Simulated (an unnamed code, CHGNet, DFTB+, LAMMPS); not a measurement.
Ladder of methods for the equilibrium lattice constant a of rhombohedral A7 Bi

Reference value: 4.533 Å (measured, low temperature, zero-point motion not removed, hexagonal setting; as tabulated in Arnaud et al. (2016), arXiv:1602.08959).

```
level (code)              value (Å)  difference (%)
------------------------  ---------  --------------
MEAM Bi.meam (LAMMPS)         4.591           +1.28
GFN1-xTB as cut by DFTB+      4.455           -1.72
CHGNet-r²SCAN                 4.945           +9.09
LDA (unnamed code)                  4.492           -0.90
PBE (unnamed code)                  4.580           +1.04
PBE-D3(BJ) (unnamed code)           4.533            0.00
r²SCAN (unnamed code)               4.531           -0.04
HSE06 (unnamed code)                4.513           -0.44
Hartree–Fock (unnamed code)         4.399           -2.96
```

Once the reference is moved by up to 0.33 % (a margin picked here for doubts on the reference and the settings, and for temperature and zero-point motion) and values within 0.10 % count as equal, the nearest can be PBE-D3(BJ) (0.00 %), r²SCAN (-0.04 %) or HSE06 (-0.44 %). Farthest off among them: CHGNet-r²SCAN (+9.09 %).

The reference isn't brought to a static lattice, while the calculations are for one, so the differences are not the levels' errors alone.  Density-functional levels without +SOC have no spin–orbit coupling. GFN1-xTB as cut by DFTB+: the method was fitted mainly to molecules. GFN1-xTB as cut by DFTB+: codes differ in how they cut the long-range tail of xTB's charge interaction in a crystal, so the value belongs to this code. LDA: LDA has no dispersion term either, though it tends to give short spacings of layers, chains or molecules. PBE, r²SCAN, HSE06, Hartree–Fock: the cell comes from a level without a dispersion term, which matters for the spacing of layers, chains or molecules. Hartree–Fock: the layers come apart (c = 22.7 Å, against 12.2 Å under PBE), so its a is that of nearly free layers, not of the bound bulk crystal. Cutoffs and k meshes differ between the levels. The unnamed code's density-functional and Hartree–Fock values are scalar-relativistic unless marked +SOC, with PAW data made under PBE.

Empirical potentials (MEAM Bi.meam) are fitted to chosen data: where that held the value shown, agreement is built in, and what lay outside the fit can be far off. Machine-learned potentials (CHGNet-r²SCAN) are trained on DFT data: a solid inside that data is no test of them.

Differences are worked out from the printed values.

The unnamed code is a program for electronic structure.
